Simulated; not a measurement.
A calculation on rock-salt ScN returned lattice constant a 4.536 Å, bulk modulus 189 GPa.

For reference: lattice constant a 4.501 Å (measured, room temperature, not corrected to a static lattice, our sources range from 4.500 to 4.520; as tabulated in Ekuma et al. (2012), arXiv:1206.4277).

### Question
Which level of theory produced these numbers?
A. LDA
B. revPBE
C. r²SCAN0
D. HSE06-D3(BJ)

### Answer
B, revPBE

The others give: HSE06-D3(BJ) 4.441 Å, 231 GPa; r²SCAN0 4.485 Å, 225 GPa; LDA 4.428 Å, 228 GPa.

Unless a cell is named, each level is at its own relaxed cell (HSE06-D3(BJ) 10.95, LDA 10.85, r²SCAN0 11.28, revPBE 11.67 Å³/atom).

The program's density-functional and Hartree–Fock values are scalar-relativistic unless marked +SOC, with PAW data made under PBE.
